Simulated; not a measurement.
# H3P: geometry optimisation in Python

What geometry does H3P take? The task is a geometry optimisation, for H3P. SMILES: P.

All numbers are computed with an electronic-structure code through its Python package. Level of theory: r2SCAN/cc-pVDZ.

### Step 1. The system

Bond lengths: P1–H2 1.415 Å, P1–H3 1.415 Å, P1–H4 1.415 Å. Angles: H2–P1–H3 94.5°, H2–P1–H4 94.5°, H3–P1–H4 94.5°.

No structure file is read: the coordinates are typed or built in the script.

### Step 2. The code

h3p.py

```python
import itertools
import logging
import sys

import dft as az
from ase import Atoms
from ase.data import atomic_numbers, covalent_radii
import numpy as np

logging.basicConfig(stream=sys.stdout, format="%(name)s: %(message)s")
logger = logging.getLogger("calc")
logger.setLevel(logging.INFO)

atoms = Atoms(["P", "H", "H", "H"], positions=[
    (0.0391, -0.0135, 0.5614),
    (-0.4886, 1.1041, -0.1276),
    (1.1757, -0.131, -0.2732),
    (-0.7262, -0.9596, -0.1606),
])
mol = az.Crystal.molecule_from_ase(atoms)

model = (
    mol.calculation()
    .basis(gaussian="cc-pVDZ")
    .functional("r2scan")
)
symbols = [site.symbol for site in mol.cartesian_sites]
start = np.array([site.position_ang for site in mol.cartesian_sites], dtype=float)
report = model.relax(force_tolerance=0.01, max_steps=100).run(threads=1, pin="off").report
end = np.array(report["positions_ang"])

logger.info("reference energy %16.6f eV" % report["reference_energy_ev"])
logger.info("total energy     %16.6f eV" % report["free_energy_ev"])
print("occupied orbitals outside the frozen core (up, down):", report["n_occupied"], " frozen:", report["n_frozen"], " virtual:", report["n_virtual"])

radius = [covalent_radii[atomic_numbers[s]] for s in symbols]
span = lambda where, i, j: np.linalg.norm(where[i] - where[j])
bonded = [(i, j) for i, j in itertools.combinations(range(len(symbols)), 2) if min(span(start, i, j), span(end, i, j)) < 1.2 * (radius[i] + radius[j])]
logger.info("pair        before    after (A)")
for i, j in bonded:
    print(f"{symbols[i]}{i}-{symbols[j]}{j}".ljust(10), f"{span(start, i, j):8.4f} {span(end, i, j):8.4f}")
for first, second in list(itertools.combinations(bonded, 2)):
    shared = set(first) & set(second)
    if shared and symbols[(j := shared.pop())] != "H":
        i, k = sorted((set(first) | set(second)) - {j})
        u, v = end[i] - end[j], end[k] - end[j]
        angle = np.degrees(np.arccos(np.clip(u @ v / np.linalg.norm(u) / np.linalg.norm(v), -1, 1)))
        logger.info(f"final angle {symbols[i]}{i}-{symbols[j]}{j}-{symbols[k]}{k}: {angle:.2f} deg")
with open("h3p_opt.xyz", "w") as handle:
    handle.write(f"{len(symbols)}\nrelaxed H3P\n")
    handle.writelines(f"{s:2s} {x:11.6f} {y:11.6f} {z:11.6f}\n" for s, (x, y, z) in zip(symbols, end))
```

### Step 3. The calls as engine input

The engine receives this input:

```yaml
crystal:
  periodic: [false, false, false]
  atoms:
    - { symbol: P, position_ang: [0.0391, -0.0135, 0.5614] }
    - { symbol: H, position_ang: [-0.4886, 1.1041, -0.1276] }
    - { symbol: H, position_ang: [1.1757, -0.131, -0.2732] }
    - { symbol: H, position_ang: [-0.7262, -0.9596, -0.1606] }
basis:
  gaussian:
    orbitals: cc-pVDZ
hamiltonian:
  xc: r2scan
relax:
  f_tol: 0.01
  max_steps: 100
```

### Step 4. Launch

Command:

```console
python h3p.py
```

Q: Predict the main results. Wanted: total energy; dipole moment; moves of the relaxation; energy gained; last largest force component.

The runs gave:

| quantity | value |
| --- | --- |
| total energy | -9336.3950 eV |
| dipole moment | 0.85 D |
| moves of the relaxation | 3 |
| energy gained | 0.017 eV |
| last largest force component | 0.0025 eV/Å |

**Reading.** The relaxation took 3 moves; the largest shift is 0.031 Å, of atom 1 (P). Measured dipole moment of H3P: 0.57395 D (quoted in “Tentative detection of phosphine in IRC+10216”, 2008, arxiv:0805.4297). This calculation gives 0.85 D (+48.6 %). 2 values of this kind are on record in papers (0.57395 to 0.58 D); this one was drawn at random among those near their median, those with a stated uncertainty first. The end point is the stationary point reached from this start; no frequency run checks that it is a minimum, and the basis set is modest.

**Sources of the measured values.**

From “Tentative detection of phosphine in IRC+10216”, 2008, arxiv:0805.4297, for the gas of H3P: dipole moment 0.57395 ± 0.0003 D.

Of two timed runs behind this (inputs of 4 atoms), the shorter took 4 s of wall time and the longer 4.6 s, on one thread of Arm Neoverse V1. The hosts were shared, and the program was a development build.
